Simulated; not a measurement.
### Question
Ta (bcc (W type), space group No. 229) is relaxed with PBEsol (plane waves, PAW). What lattice parameters of the conventional cell result?

### Answer
a = 3.281 Å.

Measured, for comparison: a (Å) 3.299 [static lattice; 0 K; as given in Daniel Mejia-Rodriguez, S. B. Trickey, Physical review. B. (2018), arXiv:1807.09216] against 3.281. The calculation is for a static lattice.

Space group Im-3m (bcc (W type)). Symmetry was held in the PBEsol relaxation. No spin polarisation was allowed. Scalar-relativistic: spin–orbit coupling is off unless named, which matters more the heavier the elements.

Potentials: the earlier of the program's two PAW sets. The files were generated under PBE; for other functionals the program regenerates the frozen cores, and for LDA and PBEsol the local potential too.
